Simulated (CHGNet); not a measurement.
## Rock-salt NiO

Method: the machine-learned potential CHGNet 0.3.0 (trained on PBE and PBE+U data).

Cell (relaxed at this level):

```cif
data_NiO
_chemical_formula_sum 'Ni1 O1'
_space_group_name_H-M_alt 'P 1'
_space_group_IT_number 1
_cell_length_a 2.98730
_cell_length_b 2.98730
_cell_length_c 2.98730
_cell_angle_alpha 60.000
_cell_angle_beta 60.000
_cell_angle_gamma 60.000
loop_
_space_group_symop_operation_xyz
  'x, y, z'
loop_
_atom_site_label
_atom_site_type_symbol
_atom_site_fract_x
_atom_site_fract_y
_atom_site_fract_z
_atom_site_occupancy
Ni1 Ni 0.00000 0.00000 0.00000 1
O1 O 0.50000 0.50000 0.50000 1
```

| Item | Result |
|---|---|
| volume per atom | 9.43 Å³/atom |
| equilibrium lattice constant a (pseudo-cubic) | 4.225 Å |

Measured, for comparison: equilibrium volume per atom 9.07 Å³/atom, lattice constant a 4.170 Å (5 K, zero-point motion not removed, pseudo-cubic cell; as tabulated in Yang et al. (2022), arXiv:2205.02972). Computed (rounded) less measured: equilibrium volume per atom +4.0 %, lattice constant a +1.3 %.

A machine-learned potential is trained on density-functional data: it inherits that level's misses and adds fitting errors of its own.
